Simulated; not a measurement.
SnO2 (rutile): measured values beside static-lattice DFT from the program (plane waves, PAW), each functional on its own relaxed cell.

Basis and source of the measured values:
- a, c: room temperature; as given in Zenji Hiroi, Progress in Solid State Chemistry (2015), arXiv:1503.02262

```
quantity  measured    PBE  r²SCAN
--------  --------  -----  ------
a (Å)        4.737  4.828   4.758
c (Å)        3.186  3.238   3.200
```

Where the basis is not the static lattice, differences also hold thermal and zero-point effects, which the calculations leave out.

All cells were relaxed under the symmetry of their starts (and spin orders); stability against distortions was not tested throughout. Scalar-relativistic: spin–orbit coupling is off unless named, which matters more the heavier the elements.

Potentials: the earlier of the program's two PAW sets. The files were generated under PBE; for other functionals the program regenerates the frozen cores, and for LDA and PBEsol the local potential too.

The program is a plane-wave DFT code.
